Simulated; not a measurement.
YGa in space group Cmcm (No. 63; Y on 4c, Ga on 4c), PBE in a plane-wave PAW code, all energies at zero smearing, with the estimated change up to a 700 eV cutoff added, with one set of potentials and settings (totals compare only within such a set). Cell of 4 atoms (2 Y, 2 Ga): -15266.075 eV.

| element | reference phase | E (eV/atom) |
|---|---|---|
| Y | P6_3/mmc, 2 atoms in the cell | -3848.6668 |
| Ga | Cmce, 4 atoms in the cell | -3783.0209 |

Formation energy per atom, worked out: (-15266.075 − 2×(-3848.6668) − 2×(-3783.0209))/4 = -0.675 eV/atom (-65 kJ per mol of atoms), at 0 K, without zero-point energy or fitted corrections.

Measured, for comparison: ΔH_f (eV/atom) -0.74 [room temperature; 298 K; as given in Amanda Wang, Ryan Kingsbury, Matthew McDermott et al., Scientific Reports (2021), doi:10.1038/s41598-021-94550-5] against -0.67. The calculation is for a static lattice.

The first step of the workflow began from a Materials Project structure, measured or hypothetical; the Crystallography Open Database files this formula in space group No. 63, but the cells were not matched. Whether it is the stable phase at ambient conditions was not checked. The PBE relaxation kept the symmetry of its start; its stability against distortions is not shown here. The run is not spin-polarised. The references are the lowest solids computed at this level, not always the standard phases.

Potentials: the later of the program's two PAW sets.
